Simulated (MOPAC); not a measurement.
# C3H6O2 (1,3-dioxolane): PM6-D3

Aim: the adiabatic ionisation energy of C3H6O2 (1,3-dioxolane) at PM6-D3, from 2 runs. 

The calculation is run with MOPAC 23.2.5.

2 further runs of the same task are left out: 2 set aside as unsound or not needed.

**What was measured.**

From CRC Handbook of Chemistry and Physics, for the gas at 298.15 K: heat of formation -71.2 kcal/mol.

How close the calculation comes is told below.

## (1) The molecule

C3H6O2 has 11 atoms, charge 0, and is taken as a singlet. As SMILES, `C1COCO1`. All atoms were displaced at random from a relaxed shape. The run starts from this shape.

Bond lengths: C1–C2 1.533 Å, C2–O3 1.402 Å, O3–C4 1.422 Å, C1–O5 1.456 Å, C4–O5 1.391 Å, C1–H6 1.075 Å, C1–H7 1.096 Å, C2–H8 1.106 Å, C2–H9 1.095 Å, C4–H10 1.115 Å, C4–H11 1.086 Å. Some angles: C1–C2–O3 103.4°, C2–C1–O5 103.3°, C2–O3–C4 103.3°, O3–C4–O5 107.9°, C1–O5–C4 106.7°, C1–C2–H8 113.2°, C1–C2–H9 111.0°, O3–C2–H8 107.6°, O3–C2–H9 111.4°, C2–C1–H6 112.4°.

## (2) A structure relaxation at PM6-D3

File run.mop:

```
PM6-D3 GRADIENTS CYCLES=300 DISP BONDS GNORM=0.05 THREADS=1 AUX(PRECISION=6)
optimise of C3H6O2
C1COCO1
C      0.013689     1.017600    -0.461602
C      0.004645    -0.436216    -0.948785
O     -0.589844    -1.132059     0.113748
C     -0.072660    -0.476103     1.264555
O     -0.007550     0.886030     0.988440
H      0.898859     1.546897    -0.765650
H     -0.887327     1.564511    -0.762085
H     -0.625334    -0.591471    -1.844833
H      1.021963    -0.793023    -1.140115
H      0.953940    -0.854236     1.482274
H     -0.726612    -0.679848     2.107511
```

Command:

```bash
$ mopac run.mop
```

run.out:

```text
MOPAC v23.2.5
PM6-D3 CALCULATION RESULTS

 *  PM6-D3     - CORRECT DISPERSION USING D3 METHOD
 *  THREADS=1  - MULTI-THREADING NOT USED
 *  CYCLES=    - DO A MAXIMUM OF 300 STEPS
 *  GNORM      - EXIT WHEN GRADIENT NORM DROPS BELOW 0.050
 *  AUX        - OUTPUT AUXILIARY INFORMATION
 *  GRADIENTS  - ALL GRADIENTS TO BE PRINTED
 *  DISP       - PRINT DISPERSION AND HYDROGEN BOND ENERGIES
 *  BONDS      - FINAL BOND-ORDER MATRIX TO BE PRINTED
PM6-D3 GRADIENTS CYCLES=300 DISP BONDS GNORM=0.05 THREADS=1 AUX(PRECISION=6)
 optimise of C3H6O2
 C1COCO1
   ATOM   CHEMICAL          X               Y               Z
  NUMBER   SYMBOL      (ANGSTROMS)     (ANGSTROMS)     (ANGSTROMS)

     1       C          0.01368900  *   1.01760000  *  -0.46160200  *
     2       C          0.00464500  *  -0.43621600  *  -0.94878500  *
     3       O         -0.58984400  *  -1.13205900  *   0.11374800  *
     4       C         -0.07266000  *  -0.47610300  *   1.26455500  *
     5       O         -0.00755000  *   0.88603000  *   0.98844000  *
     6       H          0.89885900  *   1.54689700  *  -0.76565000  *
     7       H         -0.88732700  *   1.56451100  *  -0.76208500  *
     8       H         -0.62533400  *  -0.59147100  *  -1.84483300  *
     9       H          1.02196300  *  -0.79302300  *  -1.14011500  *
    10       H          0.95394000  *  -0.85423600  *   1.48227400  *
    11       H         -0.72661200  *  -0.67984800  *   2.10751100  *

          CARTESIAN COORDINATES

    NO.       ATOM           X           Y           Z

     1         C          0.0137      1.0176     -0.4616
     2         C          0.0046     -0.4362     -0.9488
     3         O         -0.5898     -1.1321      0.1137
     4         C         -0.0727     -0.4761      1.2646
     5         O         -0.0076      0.8860      0.9884
     6         H          0.8989      1.5469     -0.7657
     7         H         -0.8873      1.5645     -0.7621
     8         H         -0.6253     -0.5915     -1.8448
     9         H          1.0220     -0.7930     -1.1401
    10         H          0.9539     -0.8542      1.4823
    11         H         -0.7266     -0.6798      2.1075

           Empirical Formula: C3 H6 O2  =    11 atoms

      MOLECULAR POINT GROUP   :   C1

      RHF CALCULATION, NO. OF DOUBLY OCCUPIED LEVELS = 15

          Geometry optimization using EF

          DIAGONAL MATRIX USED AS START HESSIAN

 CYCLE:     1 TIME:   0.008 TIME LEFT:  2.00D  GRAD.:    96.030 HEAT: -79.56328
 CYCLE:     2 TIME:   0.000 TIME LEFT:  2.00D  GRAD.:    69.766 HEAT: -81.34995
 CYCLE:     3 TIME:   0.008 TIME LEFT:  2.00D  GRAD.:    30.955 HEAT: -82.81277
 CYCLE:     4 TIME:   0.000 TIME LEFT:  2.00D  GRAD.:    18.508 HEAT: -83.21836
 CYCLE:     5 TIME:   0.000 TIME LEFT:  2.00D  GRAD.:    26.135 HEAT: -83.30208
 CYCLE:     6 TIME:   0.008 TIME LEFT:  2.00D  GRAD.:    25.290 HEAT: -83.45202
 CYCLE:     7 TIME:   0.000 TIME LEFT:  2.00D  GRAD.:    14.400 HEAT: -83.65013
 CYCLE:     8 TIME:   0.000 TIME LEFT:  2.00D  GRAD.:    17.559 HEAT: -83.69301
 CYCLE:     9 TIME:   0.008 TIME LEFT:  2.00D  GRAD.:    12.721 HEAT: -83.79258
 CYCLE:    10 TIME:   0.000 TIME LEFT:  2.00D  GRAD.:    13.310 HEAT: -83.84425
 CYCLE:    11 TIME:   0.000 TIME LEFT:  2.00D  GRAD.:     8.000 HEAT: -83.96762
 CYCLE:    12 TIME:   0.008 TIME LEFT:  2.00D  GRAD.:     7.734 HEAT: -84.08789
 CYCLE:    13 TIME:   0.000 TIME LEFT:  2.00D  GRAD.:     9.565 HEAT: -84.27582
 CYCLE:    14 TIME:   0.000 TIME LEFT:  2.00D  GRAD.:     9.277 HEAT: -84.48105
 CYCLE:    15 TIME:   0.000 TIME LEFT:  2.00D  GRAD.:     6.258 HEAT: -84.63046
 CYCLE:    16 TIME:   0.008 TIME LEFT:  2.00D  GRAD.:     3.942 HEAT: -84.66162
 CYCLE:    17 TIME:   0.000 TIME LEFT:  2.00D  GRAD.:     2.549 HEAT: -84.68094
 CYCLE:    18 TIME:   0.000 TIME LEFT:  2.00D  GRAD.:     1.724 HEAT: -84.68985
 CYCLE:    19 TIME:   0.000 TIME LEFT:  2.00D  GRAD.:     1.128 HEAT: -84.69400
 CYCLE:    20 TIME:   0.008 TIME LEFT:  2.00D  GRAD.:     0.865 HEAT: -84.69566
 CYCLE:    21 TIME:   0.000 TIME LEFT:  2.00D  GRAD.:     0.817 HEAT: -84.69669
 CYCLE:    22 TIME:   0.000 TIME LEFT:  2.00D  GRAD.:     0.807 HEAT: -84.69782
 CYCLE:    23 TIME:   0.000 TIME LEFT:  2.00D  GRAD.:     1.034 HEAT: -84.69977
 CYCLE:    24 TIME:   0.008 TIME LEFT:  2.00D  GRAD.:     1.544 HEAT: -84.70378
 CYCLE:    25 TIME:   0.000 TIME LEFT:  2.00D  GRAD.:     2.532 HEAT: -84.71254
 CYCLE:    26 TIME:   0.000 TIME LEFT:  2.00D  GRAD.:     2.991 HEAT: -84.73176
 CYCLE:    27 TIME:   0.000 TIME LEFT:  2.00D  GRAD.:     3.458 HEAT: -84.76526
 CYCLE:    28 TIME:   0.008 TIME LEFT:  2.00D  GRAD.:     2.627 HEAT: -84.78077
 CYCLE:    29 TIME:   0.000 TIME LEFT:  2.00D  GRAD.:     1.917 HEAT: -84.80185
 CYCLE:    30 TIME:   0.000 TIME LEFT:  2.00D  GRAD.:     3.582 HEAT: -84.81376
 CYCLE:    31 TIME:   0.008 TIME LEFT:  2.00D  GRAD.:     1.773 HEAT: -84.82534
 CYCLE:    32 TIME:   0.000 TIME LEFT:  2.00D  GRAD.:     1.499 HEAT: -84.83223
 CYCLE:    33 TIME:   0.000 TIME LEFT:  2.00D  GRAD.:     0.966 HEAT: -84.83697
 CYCLE:    34 TIME:   0.000 TIME LEFT:  2.00D  GRAD.:     0.552 HEAT: -84.83803
 CYCLE:    35 TIME:   0.008 TIME LEFT:  2.00D  GRAD.:     0.378 HEAT: -84.83860
 CYCLE:    36 TIME:   0.000 TIME LEFT:  2.00D  GRAD.:     0.308 HEAT: -84.83884
 CYCLE:    37 TIME:   0.000 TIME LEFT:  2.00D  GRAD.:     0.144 HEAT: -84.83893
 CYCLE:    38 TIME:   0.000 TIME LEFT:  2.00D  GRAD.:     0.065 HEAT: -84.83897
 CYCLE:    39 TIME:   0.008 TIME LEFT:  2.00D  GRAD.:     0.065 HEAT: -84.83898
 CYCLE:    40 TIME:   0.000 TIME LEFT:  2.00D  GRAD.:     0.042 HEAT: -84.83898

     GRADIENT =  0.04166 IS LESS THAN CUTOFF =  0.05000

 -------------------------------------------------------------------------------
 PM6-D3 GRADIENTS CYCLES=300 DISP BONDS GNORM=0.05 THREADS=1 AUX(PRECISION=6)
 optimise of C3H6O2
 C1COCO1

     GEOMETRY OPTIMISED USING EIGENVECTOR FOLLOWING (EF).
     SCF FIELD WAS ACHIEVED

                              PM6-D3 CALCULATION

          FINAL HEAT OF FORMATION =        -84.83898 KCAL/MOL =    -354.96628 KJ/MOL

          TOTAL ENERGY            =     -23796.05016 KCAL/MOL = ELECTRONIC ENERGY + CORE-CORE REPULSION
          ENERGY OF ATOMS         =      23713.02260 KCAL/MOL
                              SUM =        -83.02755 KCAL/MOL
          DISPERSION ENERGY       =         -1.79457 KCAL/MOL
          H-BOND ENERGY           =         -0.01685 KCAL/MOL
                              SUM =        -84.83898 KCAL/MOL = FINAL HEAT OF FORMATION

          TOTAL ENERGY            =      -1031.89440 EV
          ELECTRONIC ENERGY       =      -3529.88435 EV
          CORE-CORE REPULSION     =       2497.98995 EV
          COSMO AREA              =        104.78 SQUARE ANGSTROMS
          COSMO VOLUME            =         89.59 CUBIC ANGSTROMS

          GRADIENT NORM           =          0.04166          =       0.01256 PER ATOM
          IONIZATION POTENTIAL    =          9.992680 EV
          HOMO LUMO ENERGIES (EV) =         -9.993  1.502
          NO. OF FILLED LEVELS    =         15
          MOLECULAR WEIGHT        =         74.0792         POINT GROUP:  Cs

          MOLECULAR DIMENSIONS (Angstroms)

            Atom       Atom       Distance
            H    11    H     6     3.92062
            H    10    H     8     3.56726
            H     9    H     7     3.01943

          SCF CALCULATIONS        =         45

          WALL-CLOCK TIME         =      0.109 SECONDS
          COMPUTATION TIME        =      0.107 SECONDS

       FINAL  POINT  AND  DERIVATIVES

   PARAMETER     ATOM    TYPE            VALUE        GRADIENT
      1          1  C    CARTESIAN X     0.086395     -0.001015  KCAL/ANGSTROM
      2          1  C    CARTESIAN Y     1.018639      0.007368  KCAL/ANGSTROM
      3          1  C    CARTESIAN Z    -0.463752     -0.000416  KCAL/ANGSTROM
      4          2  C    CARTESIAN X    -0.074441     -0.007752  KCAL/ANGSTROM
      5          2  C    CARTESIAN Y    -0.407281      0.004349  KCAL/ANGSTROM
      6          2  C    CARTESIAN Z    -1.014618      0.000668  KCAL/ANGSTROM
      7          3  O    CARTESIAN X    -0.390381     -0.006509  KCAL/ANGSTROM
      8          3  O    CARTESIAN Y    -1.229283      0.006627  KCAL/ANGSTROM
      9          3  O    CARTESIAN Z     0.135922      0.003164  KCAL/ANGSTROM
     10          4  C    CARTESIAN X    -0.072141      0.012311  KCAL/ANGSTROM
     11          4  C    CARTESIAN Y    -0.482295      0.011732  KCAL/ANGSTROM
     12          4  C    CARTESIAN Z     1.322518      0.008129  KCAL/ANGSTROM
     13          5  O    CARTESIAN X    -0.147076      0.005370  KCAL/ANGSTROM
     14          5  O    CARTESIAN Y     0.907450     -0.010033  KCAL/ANGSTROM
     15          5  O    CARTESIAN Z     0.961883     -0.018893  KCAL/ANGSTROM
     16          6  H    CARTESIAN X     1.097569     -0.009874  KCAL/ANGSTROM
     17          6  H    CARTESIAN Y     1.434110     -0.007063  KCAL/ANGSTROM
     18          6  H    CARTESIAN Z    -0.599948      0.001568  KCAL/ANGSTROM
     19          7  H    CARTESIAN X    -0.677409      0.010046  KCAL/ANGSTROM
     20          7  H    CARTESIAN Y     1.730946     -0.006459  KCAL/ANGSTROM
     21          7  H    CARTESIAN Z    -0.815956      0.004354  KCAL/ANGSTROM
     22          8  H    CARTESIAN X    -0.932403     -0.004721  KCAL/ANGSTROM
     23          8  H    CARTESIAN Y    -0.538382     -0.005199  KCAL/ANGSTROM
     24          8  H    CARTESIAN Z    -1.693981      0.000873  KCAL/ANGSTROM
     25          9  H    CARTESIAN X     0.844621      0.005592  KCAL/ANGSTROM
     26          9  H    CARTESIAN Y    -0.813170      0.004329  KCAL/ANGSTROM
     27          9  H    CARTESIAN Z    -1.466537      0.003158  KCAL/ANGSTROM
     28         10  H    CARTESIAN X     0.950474     -0.009885  KCAL/ANGSTROM
     29         10  H    CARTESIAN Y    -0.724508      0.000756  KCAL/ANGSTROM
     30         10  H    CARTESIAN Z     1.648025      0.004018  KCAL/ANGSTROM
     31         11  H    CARTESIAN X    -0.865935      0.006437  KCAL/ANGSTROM
     32         11  H    CARTESIAN Y    -0.676243     -0.006407  KCAL/ANGSTROM
     33         11  H    CARTESIAN Z     2.057551     -0.006622  KCAL/ANGSTROM

   ATOM   CHEMICAL          X               Y               Z
  NUMBER   SYMBOL      (ANGSTROMS)     (ANGSTROMS)     (ANGSTROMS)

     1       C          0.08639532  *   1.01863949  *  -0.46375163  *
     2       C         -0.07444093  *  -0.40728113  *  -1.01461838  *
     3       O         -0.39038118  *  -1.22928321  *   0.13592204  *
     4       C         -0.07214083  *  -0.48229535  *   1.32251787  *
     5       O         -0.14707583  *   0.90745010  *   0.96188331  *
     6       H          1.09756896  *   1.43410989  *  -0.59994811  *
     7       H         -0.67740895  *   1.73094626  *  -0.81595551  *
     8       H         -0.93240273  *  -0.53838203  *  -1.69398051  *
     9       H          0.84462087  *  -0.81317001  *  -1.46653722  *
    10       H          0.95047436  *  -0.72450837  *   1.64802461  *
    11       H         -0.86593487  *  -0.67624302  *   2.05755051  *

                             CARTESIAN COORDINATES

   1    C        0.086395324     1.018639490    -0.463751633
   2    C       -0.074440930    -0.407281134    -1.014618383
   3    O       -0.390381183    -1.229283208     0.135922039
   4    C       -0.072140830    -0.482295350     1.322517874
   5    O       -0.147075826     0.907450103     0.961883308
   6    H        1.097568962     1.434109888    -0.599948113
   7    H       -0.677408946     1.730946262    -0.815955506
   8    H       -0.932402726    -0.538382033    -1.693980512
   9    H        0.844620865    -0.813170010    -1.466537220
  10    H        0.950474356    -0.724508375     1.648024615
  11    H       -0.865934868    -0.676243022     2.057550514

           Empirical Formula: C3 H6 O2  =    11 atoms

      MOLECULAR POINT GROUP   :   Cs

                  EIGENVALUES
 -31.43032 -28.53738 -26.94827 -23.55412 -22.78863 -17.89746 -17.27573 -16.28102
 -15.87496 -14.44254 -14.27820 -12.93233 -12.89275 -10.59280  -9.99268   1.50176
   2.03300   3.09432   3.25757   4.13690   4.69893   5.04559   5.22020   5.24990
   5.36852   5.42324

              NET ATOMIC CHARGES AND DIPOLE CONTRIBUTIONS

  ATOM NO.   TYPE          CHARGE      No. of ELECS.   s-Pop       p-Pop
    1          C          -0.049249        4.0492     1.11586     2.93339
    2          C          -0.049347        4.0493     1.11586     2.93349
    3          O          -0.466972        6.4670     1.86077     4.60620
    4          C           0.218786        3.7812     1.11951     2.66170
    5          O          -0.467079        6.4671     1.86073     4.60635
    6          H           0.133652        0.8663     0.86635
    7          H           0.148378        0.8516     0.85162
    8          H           0.148433        0.8516     0.85157
    9          H           0.133613        0.8664     0.86639
   10          H           0.109781        0.8902     0.89022
   11          H           0.140003        0.8600     0.86000
 DIPOLE           X         Y         Z       TOTAL
 POINT-CHG.     1.145     0.482    -1.586     2.014
 HYBRID        -0.088    -0.052     0.161     0.191
 SUM            1.057     0.429    -1.424     1.825

          ATOMIC ORBITAL ELECTRON POPULATIONS

     Atom    s        px        py        pz
    1  C   1.11586   1.12610   1.02216   0.78513
    2  C   1.11586   1.12230   0.91477   0.89642
    3  O   1.86077   1.88944   1.48159   1.23517
    4  C   1.11951   1.07519   0.71601   0.87051
    5  O   1.86073   1.94479   1.35406   1.30751
    6  H   0.86635
    7  H   0.85162
    8  H   0.85157
    9  H   0.86639
   10  H   0.89022
   11  H   0.86000

          BONDING CONTRIBUTION OF EACH M.O.

  1.4204  0.8705  1.7512  1.3266  1.8008  1.4964  1.4436  1.8580  1.8821  1.8872
  1.4189  1.8007  1.1238  0.6673  0.6759 -1.7677 -1.9637 -1.9648 -2.0544 -1.8137
 -1.9491 -2.0030 -1.9666 -1.9726 -1.9785 -1.9892

            (VALENCIES)   BOND ORDERS

     1  C     (3.890)     2  C 0.985     6  H 0.966     7  H 0.961     5  O 0.937     3  O 0.017     4  C 0.014

     2  C     (3.891)     1  C 0.985     9  H 0.966     8  H 0.961     3  O 0.937     5  O 0.017     4  C 0.014

     3  O     (1.963)     2  C 0.937     4  C 0.934     5  O 0.043     1  C 0.017    10  H 0.012

     4  C     (3.828)    10  H 0.959    11  H 0.953     3  O 0.934     5  O 0.934     2  C 0.014     1  C 0.014

     5  O     (1.963)     1  C 0.937     4  C 0.934     3  O 0.043     2  C 0.017    10  H 0.012

     6  H     (0.982)     1  C 0.966

     7  H     (0.978)     1  C 0.961

     8  H     (0.978)     2  C 0.961

     9  H     (0.982)     2  C 0.966

    10  H     (0.988)     4  C 0.959     5  O 0.012     3  O 0.012

    11  H     (0.980)     4  C 0.953

 *                    *
 * JOB ENDED NORMALLY *
 *                    *

 TOTAL JOB TIME:             0.11 SECONDS

 == MOPAC DONE ==
```

Run time: 0.14 s. Hardware: 1 thread of Arm Neoverse N1, shared host.

Step by step:

```
step  energy from the first frame kept (eV)  largest force (eV/Å)
   0                                 0.0000                2.5611
   2                                -0.1409                0.7834
   4                                -0.1621                0.6253
   6                                -0.1772                0.3768
   8                                -0.1834                0.3069
  10                                -0.1910                0.2237
  12                                -0.2044                0.2241
  14                                -0.2197                0.1138
  16                                -0.2219                0.0545
  18                                -0.2225                0.0280
  20                                -0.2226                0.0220
  22                                -0.2227                0.0234
  24                                -0.2233                0.0553
  26                                -0.2256                0.0713
  28                                -0.2272                0.0423
  30                                -0.2282                0.0416
  32                                -0.2287                0.0197
  34                                -0.2288                0.0072
  36                                -0.2288                0.0029
  38                                -0.2288                0.0018
  39                                -0.2288                0.0010
```

After the run. Bond lengths: C1–C2 1.537 Å, C2–O3 1.449 Å, O3–C4 1.438 Å, C1–O5 1.449 Å, C4–O5 1.438 Å, C1–H6 1.102 Å, C1–H7 1.102 Å, C2–H8 1.102 Å, C2–H9 1.102 Å, C4–H10 1.100 Å, C4–H11 1.099 Å. Some angles: C1–C2–O3 105.3°, C2–C1–O5 105.3°, C2–O3–C4 108.2°, O3–C4–O5 106.5°, C1–O5–C4 108.2°, C1–C2–H8 114.4°, C1–C2–H9 113.7°, O3–C2–H8 104.6°, O3–C2–H9 107.4°, C2–C1–H6 113.7°.

(Continued in part 2 of 2.)
